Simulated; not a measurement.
# Si2H4 (triplet): correlated methods under varied settings at distance Si1–H5 along a hydrogen transfer = 1.874 Å

Aim: run Si2H4 (triplet) at one geometry under a spread of methods and options, and see what each costs and gives.

Computed with an electronic-structure code, Gaussian basis. Level: the settings change from run to run.

7 further runs of the same task are left out: 2 for a mislabelled method, 3 that didn't finish, 2 set aside as unsound or not needed.

### Step 1. The geometry

The geometry derives from fragments relaxed apart (PBE0/def2-TZVP) and kept rigid, so it is no stationary point. A hydrogen atom is moved between rigid fragments.

6 atoms, charge 0, spin multiplicity 3.

Atoms are counted from 1 here; the program's logs count them from 0.

Bond lengths: Si1–H2 1.485 Å, Si1–H3 1.485 Å, Si1–H4 1.485 Å, H5–Si6 1.505 Å. Angles: H2–Si1–H3 109.5°, H2–Si1–H4 109.5°, H3–Si1–H4 109.5°.

Coordinates:

```
Si   -1.5829    0.0000    0.0000
H    -2.0777    1.3997    0.0000
H    -2.0777   -0.6999    1.2122
H    -2.0777   -0.6999   -1.2122
H     0.2911    0.0000    0.0000
Si    1.7961    0.0000    0.0000
```

### Step 2. BCCD(T) on UHF/def2-mTZVP

Input file in.yaml:

```yaml
crystal:
  periodic: [false, false, false]
  atoms:
    - {symbol: Si, position_ang: [-1.582874, 0.000000, 0.000000]}
    - {symbol: H, position_ang: [-2.077746, 1.399708, 0.000000]}
    - {symbol: H, position_ang: [-2.077745, -0.699854, 1.212183]}
    - {symbol: H, position_ang: [-2.077746, -0.699854, -1.212182]}
    - {symbol: H, position_ang: [0.291126, 0.000000, 0.000000]}
    - {symbol: Si, position_ang: [1.796126, 0.000000, 0.000000]}
basis:
  gaussian: {orbitals: def2-mTZVP}
magnetization: {spin_polarized: true, initial_magnetization: 2}
correlation: {method: bccd_t, electrons: outside_noble_gas}
```

The run is started by

```console
$ dft run in.yaml --threads 1 --pin off --events-out ev --progress --plain --max-ram 2393MiB
```

Standard output, cut to the lines that bear on the results:

```text
Functional definition: HF
  name "HF"
  cite "Fock, Z. Phys. 61, 126 (1930) doi:10.1007/BF01340294"
  parent pbe
[...]
510 factors; integrals over basis functions are off by at most 7.9e-4 eV
[...]
mean field -15783.75163072 eV, -580.0421738177 hartree, gradient 5.2e-6 eV, S^2 2.029403; 8 other end points of the search recorded, 0 dependent functions left out
determinant -15783.75163072 eV, -580.0421738177 hartree, with singles and doubles -15788.47843072 eV, -580.2158805139 hartree
determinant -15783.17094997 eV, -580.0208341937 hartree, with singles and doubles -15787.89652348 eV, -580.1944958173 hartree
10 core orbitals not correlated: weight in the atoms' cores, before any rotation towards them, 1.000 or more for the frozen orbitals, at most 0.000 for the correlated occupied ones
reference -15783.75163072 eV, -580.0421738177 hartree; 7, 5 occupied and 39, 41 virtual orbitals, 510 factors
second order -3.64757475 eV of doubles, -0.00000000 eV of singles
cycle   1  -4.70495350 eV  change   -1.4e-1 eV  update   2.5e-2
[...]
cycle  11  -4.72051871 eV  change   -1.5e-6 eV  update   1.0e-5
perturbative correction -0.15180404 eV, -0.0055786957 hartree
Total energy: -15788.62395347 eV, -580.2212283763 hartree
```

It took 3.6 s on 1 thread of Arm Neoverse V2, shared host.

From the report: ⟨S²⟩ of the determinant 2.029 (pure triplet: 2.00); correlation -4.8723 eV; largest double amplitude 0.10.

### Step 3. BCCD(T) on UHF/cc-pVDZ

in.yaml: that of step 2 with these lines changed.

```diff
@@ -10,4 +10,6 @@
 basis:
-  gaussian: {orbitals: def2-mTZVP}
+  gaussian: {orbitals: cc-pVDZ}
 magnetization: {spin_polarized: true, initial_magnetization: 2}
-correlation: {method: bccd_t, electrons: outside_noble_gas}
+correlation: {method: bccd_t, electrons: valence}
+scf: {lower_state_search: off}
+output: {forces: true}
```

Launched as before.

Standard output, cut to the lines that bear on the results:

```text
Functional definition: HF
  name "HF"
  cite "Fock, Z. Phys. 61, 126 (1930) doi:10.1007/BF01340294"
  parent pbe
[...]
542 factors; integrals over basis functions are off by at most 1.3e-3 eV
[...]
mean field -15783.79822703 eV, -580.0438862006 hartree, gradient 6.3e-6 eV, S^2 2.027404; 0 other end points of the search recorded, 0 dependent functions left out
10 core orbitals not correlated: weight in the atoms' cores, before any rotation towards them, 1.000 or more for the frozen orbitals, at most 0.000 for the correlated occupied ones
reference -15783.79822703 eV, -580.0438862006 hartree; 7, 5 occupied and 39, 41 virtual orbitals, 542 factors
second order -4.78273759 eV of doubles, -0.00000000 eV of singles
cycle   1  -5.71931657 eV  change   -9.4e-1 eV  update   8.5e-2
[...]
cycle  16  -6.07932286 eV  change   -9.6e-7 eV  update   3.7e-7
perturbative correction -0.17656407 eV, -0.0064886099 hartree
[...]
Total energy: -15790.05411396 eV, -580.2737858048 hartree
Atom 0 at    -1.582874     0.000000     0.000000 Å, force     1.433999     0.000005    -0.000000 eV/Å
Atom 1 at    -2.077746     1.399708     0.000000 Å, force     0.292583     0.125944    -0.000000 eV/Å
Atom 2 at    -2.077745    -0.699854     1.212183 Å, force     0.292581    -0.062974     0.109075 eV/Å
Atom 3 at    -2.077746    -0.699854    -1.212182 Å, force     0.292581    -0.062974    -0.109075 eV/Å
Atom 4 at     0.291126     0.000000     0.000000 Å, force    -4.816381    -0.000000     0.000001 eV/Å
Atom 5 at     1.796126     0.000000     0.000000 Å, force     2.504637    -0.000000    -0.000000 eV/Å
Dipole moment:    -0.775203    -0.000000     0.000000 e Å
Checks for a lower state left out: starts, cluster_reference, orbital_swaps, neighbouring_geometries, increment
```

Wall time 6.5 s (1 thread of Arm Neoverse V2, shared host); peak memory 0.26 GiB.

From the report: ⟨S²⟩ of the determinant 2.027 (pure triplet: 2.00); correlation -6.2559 eV; largest double amplitude 0.10.

### Step 4. BCCD(T) on UHF/def2-mTZVP

in.yaml: that of step 3 with these lines changed.

```diff
@@ -10,5 +10,5 @@
 basis:
-  gaussian: {orbitals: cc-pVDZ}
+  gaussian: {orbitals: def2-mTZVP}
 magnetization: {spin_polarized: true, initial_magnetization: 2}
-correlation: {method: bccd_t, electrons: valence}
+correlation: {method: bccd_t, electrons: outside_noble_gas}
 scf: {lower_state_search: off}
```

Launched as before.

Standard output, cut to the lines that bear on the results:

```text
Functional definition: HF
  name "HF"
  cite "Fock, Z. Phys. 61, 126 (1930) doi:10.1007/BF01340294"
  parent pbe
[...]
510 factors; integrals over basis functions are off by at most 7.9e-4 eV
[...]
mean field -15783.75163072 eV, -580.0421738177 hartree, gradient 5.2e-6 eV, S^2 2.029403; 0 other end points of the search recorded, 0 dependent functions left out
10 core orbitals not correlated: weight in the atoms' cores, before any rotation towards them, 1.000 or more for the frozen orbitals, at most 0.000 for the correlated occupied ones
reference -15783.75163072 eV, -580.0421738177 hartree; 7, 5 occupied and 39, 41 virtual orbitals, 510 factors
second order -3.64757475 eV of doubles, -0.00000000 eV of singles
cycle   1  -4.37637888 eV  change   -7.3e-1 eV  update   8.1e-2
[...]
cycle  16  -4.72051955 eV  change   -7.3e-7 eV  update   3.5e-7
perturbative correction -0.15180239 eV, -0.0055786349 hartree
[...]
Total energy: -15788.62395265 eV, -580.2212283463 hartree
Atom 0 at    -1.582874     0.000000     0.000000 Å, force     1.222338     0.000004    -0.000000 eV/Å
Atom 1 at    -2.077746     1.399708     0.000000 Å, force     0.303013     0.043291    -0.000000 eV/Å
Atom 2 at    -2.077745    -0.699854     1.212183 Å, force     0.303011    -0.021648     0.037496 eV/Å
Atom 3 at    -2.077746    -0.699854    -1.212182 Å, force     0.303011    -0.021648    -0.037496 eV/Å
Atom 4 at     0.291126     0.000000     0.000000 Å, force    -4.631688     0.000000     0.000001 eV/Å
Atom 5 at     1.796126     0.000000     0.000000 Å, force     2.500315     0.000000    -0.000000 eV/Å
Dipole moment:    -0.817200    -0.000000     0.000000 e Å
Checks for a lower state left out: starts, cluster_reference, orbital_swaps, neighbouring_geometries, increment
```

Run time: 6.5 s. Hardware: 1 thread of Arm Neoverse V2, shared host; peak memory 0.26 GiB.

From the report: ⟨S²⟩ of the determinant 2.029 (pure triplet: 2.00); correlation -4.8723 eV; largest double amplitude 0.10.

### Step 5. CCSDT(Q) on UHF/STO-3G

in.yaml: that of step 4 with these lines changed.

```diff
@@ -10,6 +10,5 @@
 basis:
-  gaussian: {orbitals: def2-mTZVP}
+  gaussian: {orbitals: STO-3G}
 magnetization: {spin_polarized: true, initial_magnetization: 2}
-correlation: {method: bccd_t, electrons: outside_noble_gas}
-scf: {lower_state_search: off}
+correlation: {method: ccsdt_q, electrons: outside_noble_gas}
 output: {forces: true}
```

The command is unchanged.

Standard output, cut to the lines that bear on the results:

```text
Functional definition: HF
  name "HF"
  cite "Fock, Z. Phys. 61, 126 (1930) doi:10.1007/BF01340294"
  parent pbe
[...]
362 factors; integrals over basis functions are off by at most 2.6e-8 eV
[...]
mean field -15600.85915996 eV, -573.3209994864 hartree, gradient 1.8e-6 eV, S^2 2.022029; 10 other end points of the search recorded, 0 dependent functions left out
determinant -15600.85915996 eV, -573.3209994864 hartree, with singles and doubles -15603.27546427 eV, -573.4097970321 hartree
determinant -15600.32096747 eV, -573.3012212772 hartree, with singles and doubles -15602.88421186 eV, -573.3954187710 hartree
determinant -15600.85915996 eV, -573.3209994864 hartree, with singles and doubles -15603.27555679 eV, -573.4098004321 hartree
determinant -15600.32096747 eV, -573.3012212772 hartree, with singles and doubles -15602.89955068 eV, -573.3959824623 hartree
[...]
second order -1.54055421 eV of doubles, -0.00000000 eV of singles
cycle   1  -2.06667113 eV  change   -5.3e-1 eV  update   6.8e-2
[...]
cycle   5  -2.43759133 eV  change   6.5e-10 eV  update   1.2e-9
perturbative correction -0.00066708 eV, -0.0000245147 hartree
[...]
Total energy: -15603.29741837 eV, -573.4106038302 hartree
Atom 0 at    -1.582874     0.000000     0.000000 Å, force    -0.651283     0.003211     0.000000 eV/Å
Atom 1 at    -2.077746     1.399708     0.000000 Å, force    -0.028300    -0.783487     0.000000 eV/Å
Atom 2 at    -2.077745    -0.699854     1.212183 Å, force    -0.023145     0.391281    -0.675399 eV/Å
Atom 3 at    -2.077746    -0.699854    -1.212182 Å, force    -0.023145     0.391281     0.675399 eV/Å
Atom 4 at     0.291126     0.000000     0.000000 Å, force    -1.706408    -0.000036     0.000000 eV/Å
Atom 5 at     1.796126     0.000000     0.000000 Å, force     2.432281    -0.002251    -0.000000 eV/Å
Dipole moment:     0.311285     0.000029    -0.000000 e Å
```

Run time: 14 s. Hardware: 1 thread of Arm Neoverse V2, shared host.

From the report: ⟨S²⟩ of the determinant 2.022 (pure triplet: 2.00); correlation -2.4383 eV; T1 0.008; largest double amplitude 0.09.

### Step 6. All runs side by side

Where basis and cores are those of an earlier UCCSDT(Q)/cc-pVDZ run (-15790.1044 eV), and the state is the same kind, the miss against it is given.

```csv
level,correlated,functions,energy (eV),from UCCSDT(Q) (meV),time
BCCD(T) on UHF/def2-mTZVP,outside noble gas,56,-15788.6240,,3.6 s
BCCD(T) on UHF/cc-pVDZ,valence,56,-15790.0541,50.3,6.5 s
BCCD(T) on UHF/def2-mTZVP,outside noble gas,56,-15788.6240,,6.5 s
CCSDT(Q) on UHF/STO-3G,outside noble gas,22,-15603.2974,,14 s
```

### Step 7. Results

| quantity | value |
| --- | --- |
| runs | 4 |
| quickest | BCCD(T) on UHF/def2-mTZVP, 3.6 s |
| slowest | CCSDT(Q) on UHF/STO-3G, 14 s |

In words: Total energies in different bases, with other cores or another treatment of relativity can't be set against each other. CCSDT(Q) on UHF/STO-3G took 4 times as long as BCCD(T) on UHF/def2-mTZVP; the jobs differ in more than the method.
